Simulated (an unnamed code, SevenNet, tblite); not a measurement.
# Zinc-blende InAs, lattice constant a

Reference value: 6.047 Å (measured, static lattice: zero-point anharmonic expansion removed; as tabulated in Mejia-Rodriguez and Trickey (2018), arXiv:1807.09216).

```
level (code)           value (Å)  error (%)
---------------------  ---------  ---------
IPEA1-xTB (tblite)         6.189      +2.35
SevenNet-0 (SevenNet)      6.191      +2.38
LDA (unnamed code)               6.026      -0.35
PBE (unnamed code)               6.186      +2.30
PBE-D3(BJ) (unnamed code)        6.111      +1.06
PBE-D4 (unnamed code)            6.107      +0.99
rVV10 (unnamed code)             6.216      +2.79
r²SCAN+SOC (unnamed code)        6.108      +1.01
PBE0 (unnamed code)              6.101      +0.89
```

Leaving aside IPEA1-xTB, whose parameters were not refitted to structures: The best agreement in this table is that of LDA (-0.35 %). rVV10 (+2.79 %) lies farthest from it. Of these only LDA lands within 0.5 %.

IPEA1-xTB: this parameter set was refitted to ionisation energies, not structures. IPEA1-xTB closes the gap of the solid, as LDA, PBE and r²SCAN+SOC do here too. IPEA1-xTB: the run uses a supercell at the zone centre in place of a k mesh. Cutoffs and k meshes differ between the levels. The unnamed code's density-functional and Hartree–Fock values are scalar-relativistic unless marked +SOC, with PAW data made under PBE.

Machine-learned potentials (SevenNet-0) are trained on DFT data, which may include these solids.

Differences are worked out from the printed values.

The unnamed code is a program for electronic structure.
